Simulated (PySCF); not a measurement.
# CF2 (SMILES F[C]F): PBE/STO-6G

Aim: the vertical singlet–triplet gap of CF2 at PBE/STO-6G, from 2 runs. 

The results are computed with PySCF 2.14.0.

8 further runs of the same task are left out: 8 set aside as unsound or not needed.

## 1. Starting point

CF2 has 3 atoms, charge 0, and is taken as a singlet. As SMILES, `F[C]F`. The shape is that of a GFN2-xTB optimisation.

Bond lengths: F1–C2 1.320 Å, C2–F3 1.320 Å. Angles: F1–C2–F3 118.3°.

## 2. A single-point energy at PBE/STO-6G

The input, input.py:

```python
from pyscf import gto, dft

mol = gto.M(
    atom=[
    ('F', (0.396940, 1.032800, 0.332770)),
    ('C', (0.326820, -0.272180, 0.149730)),
    ('F', (-0.723760, -0.760620, -0.482500)),
],
    charge=0,
    basis='sto-6g',
    verbose=3,
    spin=0,
    max_memory=1860,
)

ks = dft.RKS(mol)
ks.xc = 'pbe'
ks.conv_tol = 1e-10
ks.grids.level = 5
ks.kernel()
if not ks.converged:
    ks = ks.newton().run(ks.mo_coeff, ks.mo_occ)

e_final = ks.e_tot
print('Final energy', e_final)
```

The run is started by

```
$ OMP_NUM_THREADS=1 python input.py
```

What it wrote:

```text
converged SCF energy = -236.328357254891
Final energy -236.32835725489144
```

Wall time 1.6 s (1 thread of Arm Neoverse V2, shared host); peak memory 0.18 GiB.

## 3. The triplet

The input, input.py:

```python
from pyscf import gto, dft

mol = gto.Mole()
mol.atom = 'F 0.396940 1.032800 0.332770; C 0.326820 -0.272180 0.149730; F -0.723760 -0.760620 -0.482500'
mol.charge = 0
mol.verbose = 4
mol.basis = 'sto-6g'
mol.spin = 2
mol.max_memory = 1860
mol.build()

mf = dft.UKS(mol, xc='pbe')
mf.conv_tol = 1e-10
mf.grids.level = 5
mf.kernel()
if not mf.converged:
    mf = mf.newton().run(mf.mo_coeff, mf.mo_occ)

e_final = mf.e_tot
print('Final energy', e_final)
```

The run is started by

```
$ OMP_NUM_THREADS=1 python input.py
```

What it wrote:

```text
PySCF version 2.14.0

[INPUT] num. atoms = 3
[INPUT] num. electrons = 24
[INPUT] charge = 0
[INPUT] spin (= nelec alpha-beta = 2S) = 2
[INPUT] symmetry False subgroup None
[INPUT] Mole.unit = angstrom
[INPUT] Symbol           X                Y                Z      unit          X                Y                Z       unit  Magmom
[INPUT]  1 F      0.396940000000   1.032800000000   0.332770000000 AA    0.750107887885   1.951709141451   0.628844162472 Bohr   0.0
[INPUT]  2 C      0.326820000000  -0.272180000000   0.149730000000 AA    0.617600292030  -0.514345656584   0.282948692631 Bohr   0.0
[INPUT]  3 F     -0.723760000000  -0.760620000000  -0.482500000000 AA   -1.367708179915  -1.437363484867  -0.911792855103 Bohr   0.0

nuclear repulsion = 62.2167725375742
number of shells = 9
number of NR pGTOs = 90
number of NR cGTOs = 15
basis = sto-6g
ecp = {}

******** <class 'pyscf.dft.uks.UKS'> ********
method = UKS
initial guess = minao
damping factor = 0
level_shift factor = 0
DIIS = <class 'pyscf.scf.diis.CDIIS'>
diis_start_cycle = 1
diis_space = 8
diis_damp = 0
SCF conv_tol = 1e-10
SCF conv_tol_grad = None
SCF max_cycles = 50
direct_scf = True
direct_scf_tol = 1e-13
number electrons alpha = 13  beta = 11
XC library pyscf.dft.libxc version 7.0.0
    S. Lehtola, C. Steigemann, M. J.T. Oliveira, and M. A.L. Marques.,  SoftwareX 7, 1–5 (2018)
XC functionals = pbe
    J. P. Perdew, K. Burke, and M. Ernzerhof.,  Phys. Rev. Lett. 77, 3865 (1996)
    J. P. Perdew, K. Burke, and M. Ernzerhof.,  Phys. Rev. Lett. 78, 1396 (1997)
    J. P. Perdew, K. Burke, and M. Ernzerhof.,  Phys. Rev. Lett. 77, 3865 (1996)
    J. P. Perdew, K. Burke, and M. Ernzerhof.,  Phys. Rev. Lett. 78, 1396 (1997)
radial grids:
    Treutler-Ahlrichs [JCP 102, 346 (1995); DOI:10.1063/1.469408] (M4) radial grids

becke partition: Becke, JCP 88, 2547 (1988); DOI:10.1063/1.454033
pruning grids: <function nwchem_prune>
grids dens level: 5
symmetrized grids: False
atomic radii adjust function: <function treutler_atomic_radii_adjust>
small_rho_cutoff = 0
Set gradient conv threshold to 1e-05
tot grids = 130736
init E= -236.691591594517
[... the frontier-level lines of each cycle are left out ...]


cycle= 1 E= -236.225809739308  delta_E= 0.466  |g|= 0.242  |ddm|= 1.88


cycle= 2 E= -236.108863129909  delta_E= 0.117  |g|= 0.503  |ddm|= 0.872


cycle= 3 E= -236.266368316415  delta_E= -0.158  |g|= 0.014  |ddm|= 0.599


cycle= 4 E= -236.266542336584  delta_E= -0.000174  |g|= 0.00145  |ddm|= 0.0296


cycle= 5 E= -236.266543626041  delta_E= -1.29e-06  |g|= 0.000723  |ddm|= 0.00262


cycle= 6 E= -236.266543915656  delta_E= -2.9e-07  |g|= 0.000384  |ddm|= 0.00159


cycle= 7 E= -236.26654402883  delta_E= -1.13e-07  |g|= 2.85e-05  |ddm|= 0.000589


cycle= 8 E= -236.266544029411  delta_E= -5.81e-10  |g|= 1.47e-06  |ddm|= 3.92e-05


cycle= 9 E= -236.266544029413  delta_E= -1.59e-12  |g|= 8.39e-08  |ddm|= 2.12e-06


Extra cycle  E= -236.266544029413  delta_E= 1.14e-13  |g|= 1.39e-07  |ddm|= 2.72e-07
converged SCF energy = -236.266544029413  <S^2> = 2.0011485  2S+1 = 3.0007656
Final energy -236.26654402941267
```

It took 2.5 s on 1 thread of Arm Neoverse V2, shared host; peak memory 0.19 GiB.

## 4. Results

At PBE/STO-6G:

| quantity | value |
| --- | --- |
| singlet: total energy | -236.32836 Eh |
| singlet: dipole moment | 1.52 D |
| singlet: HOMO energy | -1.54 eV |
| singlet: LUMO energy | 0.74 eV |
| singlet: HOMO–LUMO gap | 2.27 eV |
| triplet: total energy | -236.26654 Eh |
| triplet: dipole moment | 0.37 D |
| triplet: HOMO energy (highest over α and β) | 0.15 eV |
| triplet: ⟨S²⟩ | 2.001 |
| vertical energy of the triplet above the singlet | 1.682 eV |

At this shape the triplet lies 1.68 eV (39 kcal/mol) above the singlet. In a minimal basis such a difference can be off by several eV, whatever the method.
